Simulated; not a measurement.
A calculation on zinc-blende GaP returned lattice constant a 5.438 Å, bulk modulus 84.9 GPa, cohesive energy 3.89 eV/atom.

For reference: lattice constant a 5.439 Å (measured, static lattice: zero-point anharmonic expansion removed; as tabulated in Mejia-Rodriguez and Trickey (2018), arXiv:1807.09216); bulk modulus 89.6 GPa (measured, 0 K value with the zero-point phonon effect removed; as tabulated in Mejia-Rodriguez and Trickey (2018), arXiv:1807.09216); cohesive energy 3.61 eV/atom (measured, static lattice: zero-point vibration energy added, our sources range from 3.61 to 3.69; as tabulated in Mejia-Rodriguez and Trickey (2018), arXiv:1807.09216).

Task: Which level of theory produced these numbers?
A. LC-ωPBE
B. PBEsol
C. PBE0-D3(BJ)
D. r²SCANh

Result: B, PBEsol

The others give: r²SCANh 5.444 Å, 90.7 GPa, 3.61 eV/atom; LC-ωPBE 5.381 Å, 108 GPa, 3.55 eV/atom; PBE0-D3(BJ) 5.403 Å, 96.4 GPa, 3.85 eV/atom.

Unless a cell is named, each level is at its own relaxed cell (LC-ωPBE 19.47, PBE0-D3(BJ) 19.72, PBEsol 20.11, r²SCANh 20.17 Å³/atom).

The program's density-functional and Hartree–Fock values are scalar-relativistic unless marked +SOC, with PAW data made under PBE.
